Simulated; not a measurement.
### Question
CoSi$_{2}$ (fluorite or antifluorite type, Fm-3m) is relaxed with DFT-r²SCAN with PAW potentials. What lattice parameters of the conventional cell result?

### Answer
a = 5.315 Å.

### Question
Is it a metal or does it have a gap at this level?

### Answer
No gap at this level.

Measured, for comparison: a (Å) 5.365 [room temperature; as given in Ganesh Hegde, R. Chris Bowen, Applied Physics Letters (2014), arXiv:1405.1317] against 5.315. The calculation is for a static lattice.

The cell was relaxed with r²SCAN under the symmetry of its start. The run is not spin-polarised.

Potentials: the earlier of the program's two PAW sets. The files were generated under PBE; for other functionals the program regenerates the frozen cores, and for LDA and PBEsol the local potential too.
